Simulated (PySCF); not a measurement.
# C2H4NS− (SMILES N=CC[S-]) at B3LYP/def2-SVP (max memory mb 1860)

What is the vertical singlet–triplet gap of C2H4NS− at B3LYP/def2-SVP (max memory mb 1860)? The job is set up through a Python script.

The calculation is run with PySCF 2.14.0.

### Step 1. The structure to begin with

C2H4NS− has 8 atoms, charge -1, and is taken as a singlet. As SMILES, `N=CC[S-]`. The shape is that of a GFN2-xTB optimisation.

Bond lengths: N1–C2 1.277 Å, C2–C3 1.472 Å, C3–S4 1.819 Å, N1–H5 1.025 Å, C2–H6 1.087 Å, C3–H7 1.096 Å, C3–H8 1.097 Å. Angles: N1–C2–C3 129.0°, C2–C3–S4 96.8°, N1–C2–H6 115.7°, C3–C2–H6 115.0°, C2–N1–H5 111.9°, C2–C3–H7 114.3°, C2–C3–H8 113.5°, S4–C3–H7 110.4°, S4–C3–H8 110.8°, H7–C3–H8 110.2°.

### Step 2. A single-point energy at B3LYP/def2-SVP (max memory mb 1860)

Input file geometry.xyz:

```xyz
8
C2H4NS
N     -0.126350     1.637600    -0.346900
C     -0.042310     0.600290     0.393890
C      0.256120    -0.789980     0.012520
S     -1.450650    -1.411140     0.104050
H      0.109680     1.431140    -1.322410
H     -0.296530     0.745830     1.441130
H      0.896890    -1.325360     0.722690
H      0.653160    -0.888380    -1.004960
```

Input file run.py:

```python
from pyscf import gto, dft

mol = gto.M(
    atom='geometry.xyz',
    verbose=4,
    max_memory=1860,
    basis='def2-svp',
    charge=-1,
)

ks = dft.RKS(mol, xc='b3lyp')
ks.grids.level = 4
ks.conv_tol = 1e-10
ks.kernel()
if not ks.converged:
    ks = ks.newton().run(ks.mo_coeff, ks.mo_occ)

e_final = ks.e_tot
print(f'total energy: {e_final:.8f} hartree')
```

Run with:

```sh
OMP_NUM_THREADS=1 python run.py
```

Log:

```text
PySCF version 2.14.0

[INPUT] num. atoms = 8
[INPUT] num. electrons = 40
[INPUT] charge = -1
[INPUT] spin (= nelec alpha-beta = 2S) = 0
[INPUT] symmetry False subgroup None
[INPUT] Mole.unit = angstrom
[INPUT] Symbol           X                Y                Z      unit          X                Y                Z       unit  Magmom
[INPUT]  1 N     -0.126350000000   1.637600000000  -0.346900000000 AA   -0.238766895839   3.094615501588  -0.655545992612 Bohr   0.0
[INPUT]  2 C     -0.042310000000   0.600290000000   0.393890000000 AA   -0.079954312330   1.134383695315   0.744344223205 Bohr   0.0
[INPUT]  3 C      0.256120000000  -0.789980000000   0.012520000000 AA    0.483996655024  -1.492845843884   0.023659371080 Bohr   0.0
[INPUT]  4 S     -1.450650000000  -1.411140000000   0.104050000000 AA   -2.741331202600  -2.666668123419   0.196626003261 Bohr   0.0
[INPUT]  5 H      0.109680000000   1.431140000000  -1.322410000000 AA    0.207265161342   2.704462645910  -2.498992724386 Bohr   0.0
[INPUT]  6 H     -0.296530000000   0.745830000000   1.441130000000 AA   -0.560360487717   1.409414435484   2.723341009894 Bohr   0.0
[INPUT]  7 H      0.896890000000  -1.325360000000   0.722690000000 AA    1.694876463861  -2.504567416454   1.365686172962 Bohr   0.0
[INPUT]  8 H      0.653160000000  -0.888380000000  -1.004960000000 AA    1.234293515521  -1.678794894541  -1.899099166143 Bohr   0.0

nuclear repulsion = 142.993270623485
number of shells = 38
number of NR pGTOs = 136
number of NR cGTOs = 80
basis = def2-svp
ecp = {}

******** <class 'pyscf.dft.rks.RKS'> ********
method = RKS
initial guess = minao
damping factor = 0
level_shift factor = 0
DIIS = <class 'pyscf.scf.diis.CDIIS'>
diis_start_cycle = 1
diis_space = 8
diis_damp = 0
SCF conv_tol = 1e-10
SCF conv_tol_grad = None
SCF max_cycles = 50
direct_scf = True
direct_scf_tol = 1e-13
XC library pyscf.dft.libxc version 7.0.0
    S. Lehtola, C. Steigemann, M. J.T. Oliveira, and M. A.L. Marques.,  SoftwareX 7, 1–5 (2018)
XC functionals = b3lyp
    P. J. Stephens, F. J. Devlin, C. F. Chabalowski, and M. J. Frisch.,  J. Phys. Chem. 98, 11623 (1994)
radial grids:
    Treutler-Ahlrichs [JCP 102, 346 (1995); DOI:10.1063/1.469408] (M4) radial grids

becke partition: Becke, JCP 88, 2547 (1988); DOI:10.1063/1.454033
pruning grids: <function nwchem_prune>
grids dens level: 4
symmetrized grids: False
atomic radii adjust function: <function treutler_atomic_radii_adjust>
small_rho_cutoff = 0
Set gradient conv threshold to 1e-05
Initial guess from minao.
tot grids = 176616
init E= -531.578371429612
  HOMO = -0.262085452853138  LUMO = -0.0795314287707702  gap/eV = 4.96755
cycle= 1 E= -531.257870629302  delta_E= 0.321  |g|= 0.531  |ddm|= 2.97
  HOMO = 0.12885013944125  LUMO = 0.238443528587134  gap/eV = 2.98219
cycle= 2 E= -531.233610439101  delta_E= 0.0243  |g|= 0.65  |ddm|= 2.06
  HOMO = 0.0483274266666016  LUMO = 0.217611314192445  gap/eV = 4.60645
cycle= 3 E= -531.337501435541  delta_E= -0.104  |g|= 0.146  |ddm|= 1.09
  HOMO = 0.0335962941309007  LUMO = 0.206662399633043  gap/eV = 4.70937
cycle= 4 E= -531.342651523498  delta_E= -0.00515  |g|= 0.0332  |ddm|= 0.173
  HOMO = 0.0365152770451695  LUMO = 0.204907169684943  gap/eV = 4.58218
cycle= 5 E= -531.34286172299  delta_E= -0.00021  |g|= 0.0144  |ddm|= 0.0553
  HOMO = 0.0351820461564447  LUMO = 0.20669765108774  gap/eV = 4.66718
cycle= 6 E= -531.342922448865  delta_E= -6.07e-05  |g|= 0.00319  |ddm|= 0.0249
  HOMO = 0.0353033044444087  LUMO = 0.20645676730414  gap/eV = 4.65732
cycle= 7 E= -531.342925145945  delta_E= -2.7e-06  |g|= 0.000775  |ddm|= 0.00567
  HOMO = 0.0352776736542157  LUMO = 0.206453057212107  gap/eV = 4.65792
cycle= 8 E= -531.342925297952  delta_E= -1.52e-07  |g|= 0.000255  |ddm|= 0.00121
  HOMO = 0.0352903181656985  LUMO = 0.206465452436176  gap/eV = 4.65791
cycle= 9 E= -531.342925314311  delta_E= -1.64e-08  |g|= 4.77e-05  |ddm|= 0.000366
  HOMO = 0.0352934423177249  LUMO = 0.206461623367221  gap/eV = 4.65772
cycle= 10 E= -531.342925315024  delta_E= -7.12e-10  |g|= 4.59e-06  |ddm|= 0.000111
  HOMO = 0.035293358307487  LUMO = 0.206461545927159  gap/eV = 4.65772
cycle= 11 E= -531.342925315031  delta_E= -7.62e-12  |g|= 1.4e-06  |ddm|= 1.65e-05
  HOMO = 0.0352934630639248  LUMO = 0.206461575439582  gap/eV = 4.65772
Extra cycle  E= -531.342925315031  delta_E= -1.14e-13  |g|= 1.33e-06  |ddm|= 4.46e-06
converged SCF energy = -531.342925315031
total energy: -531.34292532 hartree
```

Run time: 12 s. Hardware: 1 thread of Intel Xeon Platinum 8259CL at 2.50GHz (Skylake/Cascade Lake), shared host; peak memory 0.4 GiB.

### Step 3. The triplet, same level

geometry.xyz, as its differences from that of step 2:

```diff
@@ -1,3 +1,3 @@
 8
-C2H4NS
+
 N     -0.126350     1.637600    -0.346900
```

Input file input.py:

```python
from pyscf import gto, dft

mol = gto.M(
    atom='geometry.xyz',
    verbose=3,
    basis='def2-svp',
    spin=2,
    charge=-1,
    max_memory=1860,
)

myscf = dft.UKS(mol, xc='b3lyp')
myscf.grids.level = 4
myscf.conv_tol = 1e-10
myscf.kernel()
if not myscf.converged:
    myscf = myscf.newton().run(myscf.mo_coeff, myscf.mo_occ)

e_final = myscf.e_tot
print('Final energy', e_final)
```

Run with:

```sh
OMP_NUM_THREADS=1 python input.py
```

Log:

```text
WARN: HOMO -0.0795314287707711 >= LUMO -0.262085452853137

WARN: HOMO 0.23658040053321 >= LUMO 0.168998397409506

WARN: HOMO 0.173087251284802 >= LUMO 0.0999360142548595

WARN: HOMO 0.159364318399785 >= LUMO 0.0541816660276053

WARN: HOMO 0.161837315341437 >= LUMO 0.0698139141633192

WARN: HOMO 0.156248808506519 >= LUMO 0.0740315407057621

WARN: HOMO 0.15488568384626 >= LUMO 0.0741923032660408

WARN: HOMO 0.153207435116246 >= LUMO 0.0754888837567984

WARN: HOMO 0.152797654918198 >= LUMO 0.0754706369931171

WARN: HOMO 0.152558261605757 >= LUMO 0.0756116039496249

WARN: HOMO 0.152347579720789 >= LUMO 0.0755647091253135

WARN: HOMO 0.152307370308185 >= LUMO 0.0755000153107037

WARN: HOMO 0.152361549415247 >= LUMO 0.075440656355275

WARN: HOMO 0.152290251426413 >= LUMO 0.0754862907889682

WARN: HOMO 0.152342318599195 >= LUMO 0.0754616545135467

WARN: HOMO 0.152338831029602 >= LUMO 0.0754697004200953

WARN: HOMO 0.152341590722096 >= LUMO 0.0754731220543503

WARN: HOMO 0.152342452118996 >= LUMO 0.0754735447765413

WARN: HOMO 0.152342808875987 >= LUMO 0.0754734089063107

WARN: HOMO 0.1523432611394 >= LUMO 0.0754737110794634

converged SCF energy = -531.214014331896  <S^2> = 2.0061493  2S+1 = 3.0040968
Final energy -531.2140143318958
```

Wall time 28 s (1 thread of Intel Xeon Platinum 8259CL at 2.50GHz (Skylake/Cascade Lake), shared host); peak memory 0.41 GiB.

### Step 4. Summary of results

Level: B3LYP/def2-SVP (max memory mb 1860).

```
                                        quantity          value
                           singlet: total energy  -531.34293 Eh
                            singlet: HOMO energy        0.96 eV
                            singlet: LUMO energy        5.62 eV
                          singlet: HOMO–LUMO gap        4.66 eV
                           triplet: total energy  -531.21401 Eh
     triplet: HOMO energy (highest over α and β)        4.15 eV
                                   triplet: ⟨S²⟩          2.006
vertical energy of the triplet above the singlet       3.508 eV
```

In words: The triplet holds its last electron at positive energy: it is probably unbound, and the gap below is then set by the finite basis. At this shape the triplet lies 3.51 eV (338 kJ/mol) above the singlet. For an anion a state so high probably lies above electron detachment. The HOMO of this anion lies above zero, so its frontier levels hang on the basis. Mulliken charges (singlet) run from -0.67 on S4 to +0.07 on C3; they depend strongly on the basis. The HOMO (singlet) lies at positive energy, 0.96 eV: either the electron is unbound or self-interaction and a compact basis push the level up; values depend on the basis. The HOMO (triplet) lies at positive energy, 4.15 eV: either the electron is unbound or self-interaction and a compact basis push the level up; values depend on the basis.
